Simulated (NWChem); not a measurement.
# r2SCAN/def2-TZVP (density fitting with weigend coulomb fitting) run of CH2Cl2 (dichloromethane)

Aim: the vertical ionisation energy of CH2Cl2 (dichloromethane) at r2SCAN/def2-TZVP (density fitting with weigend coulomb fitting), from 2 runs. 

The results are computed with NWChem 7.3.0.

**What was measured.**

NIST CCCBDB quotes, for the gas: dipole moment 1.6 D.

The runs below are set against these values where they give the same quantity.

### 1 The molecule

CH2Cl2 has 5 atoms, charge 0, and is taken as a singlet. SMILES: `ClCCl`. Geometry: relaxed at PBE0-D4/def2-TZVP.

Bond lengths: Cl1–C2 1.762 Å, C2–Cl3 1.762 Å, C2–H4 1.086 Å, C2–H5 1.086 Å. Angles: Cl1–C2–Cl3 112.9°, Cl1–C2–H4 108.1°, Cl1–C2–H5 108.1°, Cl3–C2–H4 108.1°, Cl3–C2–H5 108.1°, H4–C2–H5 111.4°.

### 2 A single-point energy at r2SCAN/def2-TZVP (density fitting with weigend coulomb fitting)

Input file test.nw:

```
start test
title "CH2Cl2"
memory 2200 mb
geometry units angstrom noautosym nocenter noautoz
  Cl     1.630750    -0.338670     0.265360
  C     -0.101090    -0.082670     0.062890
  Cl    -0.474220     1.284450    -0.984760
  H     -0.525010    -0.976700    -0.384090
  H     -0.530410     0.113600     1.040610
end
basis spherical bse
  * library def2-TZVP
end
basis "cd basis" spherical
  * library "weigend coulomb fitting"
end
dft
  xc r2scan
  grid fine
  convergence energy 1e-08
  maxiter 100
  mulliken
  noprint "final vectors analysis"
end
task dft energy
```

Command:

```bash
$ nwchem test.nw > test.out
```

Standard output:

```text
[...]
          Wavefunction type:  closed shell.
          No. of atoms     :     5
          No. of electrons :    42
[...]
          Charge           :     0
          Spin multiplicity:     1
[...]
          AO basis - number of functions:   117
[...]
              XC Information
              --------------
                      r^2SCAN Method XC Functional
               r^2SCAN metaGGA Exchange Functional  1.000
                     r^2SCAN Correlation Potential  1.000
[...]
 d= 0,ls=0.0,diis     1   -959.5913802117 -1.09D+03  7.35D-03  1.25D+00     1.7
[...]
 d= 0,ls=0.0,diis     8   -959.6593641370  6.67D-09  2.08D-06  2.21D-07     8.5
         Total DFT energy =     -959.659364136965
      One electron energy =    -1591.673463288179
           Coulomb energy =      559.777921150572
    Exchange-Corr. energy =      -62.604043608605
 Nuclear repulsion energy =      134.840221609248
[...]
      Total Density - Mulliken Population Analysis
     ---------------------------------------------
    Atom       Charge   Shell Charges
 -----------   ------   -------------------------------------------------------
    1 Cl  17    17.12   2.01  0.44  1.52  1.12  0.84  4.19  1.67  1.12  2.80  1.35  0.01  0.04  0.01
    2 C    6     6.05   0.86  1.12  0.52  0.72 -0.01  1.22  1.27  0.22  0.02  0.11  0.01
    3 Cl  17    17.12   2.01  0.44  1.52  1.12  0.84  4.19  1.67  1.12  2.80  1.35  0.01  0.04  0.01
    4 H    1     0.86   0.27  0.48  0.08  0.02
    5 H    1     0.86   0.27  0.48  0.08  0.02
[...]
```

Run time: 9.3 s. Hardware: 1 thread of Intel Xeon 6975P-C (Granite Rapids), shared host; peak memory 0.13 GiB.

### 3 The doublet cation at the same level

Input file ch2cl2.nw:

```
START ch2cl2
TITLE "CH2Cl2 r2SCAN"
memory stack 880 mb heap 220 mb global 1100 mb
charge 1

GEOMETRY units angstrom noautosym nocenter noautoz
  Cl       1.630750      -0.338670       0.265360
  C       -0.101090      -0.082670       0.062890
  Cl      -0.474220       1.284450      -0.984760
  H       -0.525010      -0.976700      -0.384090
  H       -0.530410       0.113600       1.040610
END

BASIS spherical bse
  * library def2-TZVP
END

BASIS "cd basis" spherical
  * library "weigend coulomb fitting"
END

DFT
  xc r2scan
  mult 2
  grid fine
  convergence energy 1e-08
  iterations 100
  mulliken
  print low
END

TASK dft energy
```

Command:

```bash
$ nwchem ch2cl2.nw > ch2cl2.out
```

Standard output:

```text
[...]
 d= 0,ls=0.0,diis     1   -959.0552441829 -1.09D+03  6.72D-03  1.08D+00     2.2
[...]
 d= 0,ls=0.5,diis    17   -959.2611014320 -5.15D-09  2.36D-07  1.05D-09    28.7
[...]
         Total DFT energy =     -959.261101434488
      One electron energy =    -1580.151922900558
           Coulomb energy =      548.290121064493
    Exchange-Corr. energy =      -62.239521207671
 Nuclear repulsion energy =      134.840221609248
[...]
      Total Density - Mulliken Population Analysis
     ---------------------------------------------
    Atom       Charge   Shell Charges
 -----------   ------   -------------------------------------------------------
    1 Cl  17    16.71   2.01  0.44  1.52  1.17  0.82  4.19  1.67  1.08  2.75  1.00  0.02  0.05  0.01
    2 C    6     6.09   0.86  1.12  0.53  0.75 -0.04  1.21  1.33  0.19  0.02  0.12  0.01
    3 Cl  17    16.71   2.01  0.44  1.52  1.17  0.82  4.19  1.67  1.08  2.75  1.00  0.02  0.05  0.01
    4 H    1     0.74   0.26  0.42  0.04  0.02
    5 H    1     0.74   0.26  0.42  0.04  0.02
[...]
      <S2> =      0.7528 (Exact =     0.7500)
[...]
```

Run time: 31 s. Hardware: 1 thread of Intel Xeon 6975P-C (Granite Rapids), shared host; peak memory 0.13 GiB.

### 4 What came out

Level: r2SCAN/def2-TZVP (density fitting with weigend coulomb fitting).

```
                                          quantity          value
                      singlet CH2Cl2: total energy  -959.65936 Eh
                     singlet CH2Cl2: dipole moment         1.67 D
                      doublet cation: total energy  -959.26110 Eh
                              doublet cation: ⟨S²⟩          0.753
vertical ionisation energy (to the doublet cation)      10.837 eV
```

In words: The vertical ionisation energy comes to 10.84 eV (250 kcal/mol). Mulliken charges (singlet CH2Cl2) run from -0.12 on Cl1 to +0.14 on H4; they depend strongly on the basis. At r2SCAN/def2-TZVP: Experiment gives 1.60 D for the dipole moment (NIST CCCBDB), so the computed value is 0.07 D (4 %) too high. Mulliken charges (doublet cation) run from -0.09 on C2 to +0.29 on Cl1; they depend strongly on the basis.
